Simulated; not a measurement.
# CHBSi (singlet): one geometry, many settings at a displaced geometry (v2)

What do other methods and options give for CHBSi (singlet) at this geometry, and how long do they take?

Program: an electronic-structure code, Gaussian basis. Level of theory: the settings change from run to run. These are calculated values, not measurements.

14 further runs of the same task are left out: 5 that didn't finish, 9 set aside as unsound or not needed.

## 1. The system

The geometry is a PBE0/def2-TZVP stationary point (not a proven minimum) with its atoms shifted at random (size 0.100 Å).

4 atoms, charge 0, spin multiplicity 1.

Atoms are counted from 1 here; the program's logs count them from 0.

Bond lengths: C1–B2 1.337 Å, C1–H4 1.097 Å, B2–Si3 1.858 Å. Angles: B2–C1–H4 171.7°, C1–B2–Si3 170.5°.

Geometry (Å):

```
C     0.0646    0.0237    0.8535
B    -0.1003    0.0321   -0.4728
Si   -0.0237   -0.0003   -2.3284
H     0.0594   -0.0556    1.9477
```

## 2. CISD/def2-SVP

in.yaml

```yaml
crystal:
  periodic: [false, false, false]
  atoms:
    - {symbol: C, position_ang: [0.064568, 0.023749, 0.853541]}
    - {symbol: B, position_ang: [-0.100306, 0.032123, -0.472765]}
    - {symbol: Si, position_ang: [-0.023685, -0.000301, -2.328445]}
    - {symbol: H, position_ang: [0.059423, -0.055571, 1.947669]}
basis:
  gaussian: {orbitals: def2-SVP}
correlation: {active_space: {ras: {orbitals: [6, 0, 38], electrons: 12, max_holes: 2, max_particles: 2}, fixed_orbitals: true}}
```

On the command line:

```
$ dft run in.yaml --threads 1 --pin off --events-out ev --progress --plain --max-ram 2393MiB
```

The program printed:

```text
Functional definition: HF
  name "HF"
  cite "Fock, Z. Phys. 61, 126 (1930) doi:10.1007/BF01340294"
  parent pbe
  exchange = exact_x
  correlation = 0
511 factors; integrals over basis functions are off by at most 1.2e-3 eV
mean field evaluation 1: about -9566.1085 eV, gradient 3.5e1 eV
mean field evaluation 2: about -9566.1113 eV, gradient 3.5e1 eV
mean field evaluation 4: about -9570.8830 eV, gradient 5.2e0 eV
mean field evaluation 8: about -9571.0415 eV, gradient 1.7e-1 eV
mean field evaluation 16: about -9571.0247 eV, gradient 4.0e-1 eV
mean field evaluation 32: about -9571.0403 eV, gradient 2.2e-1 eV
mean field -9571.04194859 eV, -351.7293041256 hartree, gradient 3.2e-6 eV, S^2 0.000000; 6 other end points of the search recorded, 0 dependent functions left out
reference -9571.04194859 eV, -351.7293041256 hartree; 13, 13 occupied and 38, 38 virtual orbitals, 511 factors
state -9578.78886192 eV, -352.0139979393 hartree
Total energy: -9578.78886192 eV, -352.0139979393 hartree
```

Wall time 3.2 s (1 thread of Arm Neoverse N1, shared host).

From the report: 73,531 determinants.

## 3. CCSD(T)/6-31G*

in.yaml: that of step 2 with these lines changed.

```diff
@@ -8,3 +8,6 @@
 basis:
-  gaussian: {orbitals: def2-SVP}
-correlation: {active_space: {ras: {orbitals: [6, 0, 38], electrons: 12, max_holes: 2, max_particles: 2}, fixed_orbitals: true}}
+  gaussian: {orbitals: "6-31G*"}
+magnetization: {spin_polarized: false}
+hamiltonian: {xc: {name: PBE0}}
+correlation: {method: ccsd_t, electrons: valence, diis_vectors: 12}
+scf: {lower_state_search: off}
```

Launched as before.

The program printed:

```text
Functional definition: PBE0
  name "PBE0"
  cite "Adamo & Barone, J. Chem. Phys. 110, 6158 (1999) doi:10.1063/1.478522"
  cite "Perdew, Burke & Ernzerhof, Phys. Rev. Lett. 77, 3865 (1996) doi:10.1103/PhysRevLett.77.3865"
  parent pbe
  parameter a = 0.25
  parameter kappa = 0.804
  parameter beta = 0.06672455060314922
  exchange = (1 - a)*pbe_x(kappa = kappa, mu = beta*pi^2/3) + a*exact_x
  correlation = pbe_c(beta = beta)
these checks for a lower state are left out or cut short: stability, starts, cluster_reference, orbital_swaps, neighbouring_geometries, increment
480 factors; integrals over basis functions are off by at most 1.3e-3 eV
mean field evaluation 1: about -9587.7486 eV, gradient 4.8e1 eV
mean field evaluation 2: about -9587.7520 eV, gradient 4.8e1 eV
mean field evaluation 4: about -9594.0379 eV, gradient 1.8e1 eV
mean field evaluation 8: about -9595.8595 eV, gradient 5.0e-1 eV
mean field evaluation 16: about -9595.8611 eV, gradient 2.0e-5 eV
mean field -9595.86112930 eV, -352.6413921935 hartree, gradient 2.0e-6 eV, S^2 0.000000; 0 other end points of the search recorded, 0 dependent functions left out
7 core orbitals not correlated: weight in the atoms' cores, before any rotation towards them, 1.000 or more for the frozen orbitals, at most 0.000 for the correlated occupied ones
reference -9573.84703186 eV, -351.8323890342 hartree; 6, 6 occupied and 38, 38 virtual orbitals, 480 factors
second order -9.04831616 eV of doubles, -0.29264185 eV of singles
cycle   1  -8.00451684 eV  change     1.3e0 eV  update   2.5e-1
cycle   2  -8.69084973 eV  change   -6.9e-1 eV  update   1.8e-1
cycle   3  -8.87808619 eV  change   -1.9e-1 eV  update   2.9e-2
cycle   4  -8.92952921 eV  change   -5.1e-2 eV  update   1.5e-2
cycle   5  -8.94301126 eV  change   -1.3e-2 eV  update   6.0e-3
cycle   6  -8.94863384 eV  change   -5.6e-3 eV  update   2.1e-3
cycle   7  -8.94777697 eV  change    8.6e-4 eV  update   6.6e-4
cycle   8  -8.94850049 eV  change   -7.2e-4 eV  update   2.1e-4
cycle   9  -8.94860031 eV  change   -1.0e-4 eV  update   9.3e-5
cycle  10  -8.94848854 eV  change    1.1e-4 eV  update   4.6e-5
cycle  11  -8.94849213 eV  change   -3.6e-6 eV  update   1.9e-5
cycle  12  -8.94849932 eV  change   -7.2e-6 eV  update   9.8e-6
perturbative correction -0.77834494 eV, -0.0286036488 hartree
Total energy: -9583.57387611 eV, -352.1898439675 hartree
Checks for a lower state left out: stability, starts, cluster_reference, orbital_swaps, neighbouring_geometries, increment
```

Wall time 1.5 s (1 thread of Arm Neoverse N1, shared host).

From the report: correlation -9.7268 eV; T1 0.007; largest double amplitude 0.10. The orbitals are Kohn-Sham ones, so correlation energy and T1 don't compare with those on Hartree-Fock orbitals.

## 4. CCSD(T) on RHF/def2-SVP

in.yaml: that of step 3 with these lines changed.

```diff
@@ -8,6 +8,4 @@
 basis:
-  gaussian: {orbitals: "6-31G*"}
+  gaussian: {orbitals: def2-SVP}
 magnetization: {spin_polarized: false}
-hamiltonian: {xc: {name: PBE0}}
-correlation: {method: ccsd_t, electrons: valence, diis_vectors: 12}
-scf: {lower_state_search: off}
+correlation: {method: ccsd_t, electrons: valence, diis_vectors: 1}
```

Same command.

The program printed:

```text
Functional definition: HF
  name "HF"
  cite "Fock, Z. Phys. 61, 126 (1930) doi:10.1007/BF01340294"
  parent pbe
  exchange = exact_x
  correlation = 0
511 factors; integrals over basis functions are off by at most 1.2e-3 eV
mean field evaluation 1: about -9566.1085 eV, gradient 3.5e1 eV
mean field evaluation 2: about -9566.1113 eV, gradient 3.5e1 eV
mean field evaluation 4: about -9570.8830 eV, gradient 5.2e0 eV
mean field evaluation 8: about -9571.0415 eV, gradient 1.7e-1 eV
mean field evaluation 16: about -9571.0301 eV, gradient 1.1e0 eV
mean field evaluation 32: about -9570.9548 eV, gradient 1.6e0 eV
mean field evaluation 64: about -9565.5656 eV, gradient 3.1e0 eV
mean field evaluation 96: about -9564.7981 eV, gradient 3.2e0 eV
mean field evaluation 128: about -9566.3293 eV, gradient 1.1e-2 eV
mean field evaluation 160: about -9564.0197 eV, gradient 2.7e1 eV
mean field -9571.04194859 eV, -351.7293041256 hartree, gradient 3.2e-6 eV, S^2 0.000000; 6 other end points of the search recorded, 0 dependent functions left out; unrestricted orbitals would lower it
7 core orbitals not correlated: weight in the atoms' cores, before any rotation towards them, 1.000 or more for the frozen orbitals, at most 0.000 for the correlated occupied ones
reference -9571.04194859 eV, -351.7293041256 hartree; 6, 6 occupied and 38, 38 virtual orbitals, 511 factors
second order -8.35248316 eV of doubles, -0.00000000 eV of singles
cycle   1  -8.11609769 eV  change    2.4e-1 eV  update   1.8e-1
cycle   2  -8.58302677 eV  change   -4.7e-1 eV  update   9.5e-2
cycle   3  -8.70137755 eV  change   -1.2e-1 eV  update   4.1e-2
cycle   4  -8.75193828 eV  change   -5.1e-2 eV  update   1.8e-2
cycle   5  -8.79113316 eV  change   -3.9e-2 eV  update   1.1e-2
cycle   6  -8.78597958 eV  change    5.2e-3 eV  update   5.4e-3
cycle   7  -8.78851251 eV  change   -2.5e-3 eV  update   3.9e-3
cycle   8  -8.79346883 eV  change   -5.0e-3 eV  update   2.2e-3
cycle   9  -8.79388205 eV  change   -4.1e-4 eV  update   1.3e-3
cycle  10  -8.79460999 eV  change   -7.3e-4 eV  update   7.7e-4
cycle  11  -8.79460489 eV  change    5.1e-6 eV  update   4.2e-4
cycle  12  -8.79480578 eV  change   -2.0e-4 eV  update   2.6e-4
cycle  13  -8.79474757 eV  change    5.8e-5 eV  update   1.6e-4
cycle  14  -8.79480880 eV  change   -6.1e-5 eV  update   1.0e-4
cycle  15  -8.79476350 eV  change    4.5e-5 eV  update   6.5e-5
cycle  16  -8.79476481 eV  change   -1.3e-6 eV  update   4.7e-5
cycle  17  -8.79471424 eV  change    5.1e-5 eV  update   3.4e-5
cycle  18  -8.79474211 eV  change   -2.8e-5 eV  update   2.6e-5
cycle  19  -8.79472922 eV  change    1.3e-5 eV  update   1.9e-5
cycle  20  -8.79473303 eV  change   -3.8e-6 eV  update   1.4e-5
perturbative correction -0.68346646 eV, -0.0251169293 hartree
Total energy: -9580.52014809 eV, -352.0776215324 hartree
```

Wall time 2.6 s (1 thread of Arm Neoverse N1, shared host).

From the report: correlation -9.4782 eV; T1 0.033; largest double amplitude 0.11.

## 5. HF/cc-pVDZ

in.yaml: that of step 4 with these lines changed.

```diff
@@ -8,4 +8,6 @@
 basis:
-  gaussian: {orbitals: def2-SVP}
+  gaussian: {orbitals: cc-pVDZ}
 magnetization: {spin_polarized: false}
-correlation: {method: ccsd_t, electrons: valence, diis_vectors: 1}
+hamiltonian: {xc: hf}
+accuracy: high
+output: {orbitals: {seedname: orbitals}}
```

The command is unchanged.

The program printed:

```text
Functional definition: HF
  name "HF"
  cite "Fock, Z. Phys. 61, 126 (1930) doi:10.1007/BF01340294"
  parent pbe
  exchange = exact_x
  correlation = 0
1010 factors; integrals over basis functions are off by at most 3.6e-9 eV
mean field evaluation 1: about -9570.3632 eV, gradient 3.5e1 eV
mean field evaluation 2: about -9570.3675 eV, gradient 3.5e1 eV
mean field evaluation 4: about -9574.9093 eV, gradient 5.2e0 eV
mean field evaluation 8: about -9575.0664 eV, gradient 1.7e-1 eV
mean field evaluation 16: about -9575.0670 eV, gradient 2.1e-8 eV
mean field evaluation 32: about -9544.0564 eV, gradient 6.2e1 eV
mean field evaluation 64: about -9571.8272 eV, gradient 1.9e1 eV
mean field evaluation 96: about -9569.7613 eV, gradient 3.3e0 eV
mean field -9575.06696524 eV, -351.8772207592 hartree, gradient 2.1e-8 eV, S^2 0.000000; 0 other end points of the search recorded, 0 dependent functions left out
reference -9575.06696524 eV, -351.8772207592 hartree; 13, 13 occupied and 38, 38 virtual orbitals, 1010 factors
Total energy: -9575.06696524 eV, -351.8772207592 hartree
```

It took 1.7 s on 1 thread of Arm Neoverse N1, shared host.

## 6. HF/cc-pVDZ

in.yaml: that of step 5 with these lines changed.

```diff
@@ -10,4 +10,3 @@
 magnetization: {spin_polarized: false}
-hamiltonian: {xc: hf}
-accuracy: high
+hamiltonian: {xc: hf, pseudopotentials: {relativity: none}}
 output: {orbitals: {seedname: orbitals}}
```

Launched as before.

The program printed:

```text
Functional definition: HF
  name "HF"
  cite "Fock, Z. Phys. 61, 126 (1930) doi:10.1007/BF01340294"
  parent pbe
  exchange = exact_x
  correlation = 0
495 factors; integrals over basis functions are off by at most 1.2e-3 eV
mean field evaluation 1: about -9570.3661 eV, gradient 3.5e1 eV
mean field evaluation 2: about -9570.3692 eV, gradient 3.5e1 eV
mean field evaluation 4: about -9574.9094 eV, gradient 5.2e0 eV
mean field evaluation 8: about -9575.0664 eV, gradient 1.7e-1 eV
mean field evaluation 16: about -9574.5445 eV, gradient 3.2e0 eV
mean field evaluation 32: about -9560.3165 eV, gradient 3.6e1 eV
mean field evaluation 64: about -9544.1531 eV, gradient 6.2e1 eV
mean field evaluation 96: about -9570.3661 eV, gradient 3.5e1 eV
mean field -9575.06694464 eV, -351.8772200021 hartree, gradient 2.0e-5 eV, S^2 0.000000; 0 other end points of the search recorded, 0 dependent functions left out
reference -9575.06694464 eV, -351.8772200021 hartree; 13, 13 occupied and 38, 38 virtual orbitals, 495 factors
Total energy: -9575.06694464 eV, -351.8772200021 hartree
```

Run time: 0.99 s. Hardware: 1 thread of Arm Neoverse N1, shared host.

(Part 1 of 2 ends here.)
